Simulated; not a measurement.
With DFT-PBEsol with PAW potentials, Li2O in the anti-fluorite structure (Fm-3m) relaxes to a = 4.580 Å. O has 8 nearest neighbours from 1.98 Å (cubic); Li has 4 nearest neighbours from 1.98 Å (tetrahedral). Its formation energy from the elements is -1.84 eV/atom, with no fitted shifts.

It is gapped at this level: 4.88 eV (indirect). The valence maximum lies at Γ and the conduction minimum at X (3 equivalent valleys). The screened hybrid HSE06 puts the gap at 6.64 eV. The electron mass is 0.43, 0.43, 0.82 mₑ (principal values).

An equation-of-state fit gives a bulk modulus of 82.9 GPa.

Measured, for comparison: gap (eV) 8.00 [temperature not stated; as given in arXiv:1807.05623] against 4.88; HSE06 6.64; a (Å) 4.573 [0 K or low temperature; as given in Alok Shukla, Michael Dolg, Peter Fulde et al., The Journal of Chemical Physics (1998), arXiv:cond-mat/9803380] against 4.580; B₀ (GPa) 89.0 [0 K or low temperature; as given in Alok Shukla, Michael Dolg, Peter Fulde et al., The Journal of Chemical Physics (1998), arXiv:cond-mat/9803380] against 82.9. The calculation is for a static lattice.

Symmetry was held in the PBEsol relaxation. The references are the lowest solids computed at this level, not always the standard phases (solids in place of the gases).

Potentials: the later of the program's two PAW sets.
